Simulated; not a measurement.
K (bcc (W type)): measured values beside static-lattice DFT from the program (plane waves, PAW), each functional on its own relaxed cell.

Basis and source of the measured values:
- a, V: static lattice; 0 K; as given in Gábor I. Csonka, John P. Perdew, Adrienn Ruzsinszky et al., Physical Review B (2009), arXiv:0903.4037

```tsv
quantity	measured	PBE	PBE+D3(BJ)	PBEsol	r²SCAN	r²SCAN+D4
a (Å)	5.212	5.282	5.161	5.213	5.346	5.324
V (Å³/atom)	70.79	73.66	68.73	70.82	76.37	75.47
```

Errors where the measurement is reduced to the static lattice: a: PBE 1.3 %, PBE+D3(BJ) -1.0 %, PBEsol 0.0 %, r²SCAN 2.6 %, r²SCAN+D4 2.2 %; V: PBE 4.1 %, PBE+D3(BJ) -2.9 %, PBEsol 0.0 %, r²SCAN 7.9 %, r²SCAN+D4 6.6 %.

All cells were relaxed under the symmetry of their starts (and spin orders); stability against distortions was not tested throughout.

Potentials: the earlier of the program's two PAW sets. The files were generated under PBE; for other functionals the program regenerates the frozen cores, and for LDA and PBEsol the local potential too.

The program is a plane-wave DFT code.
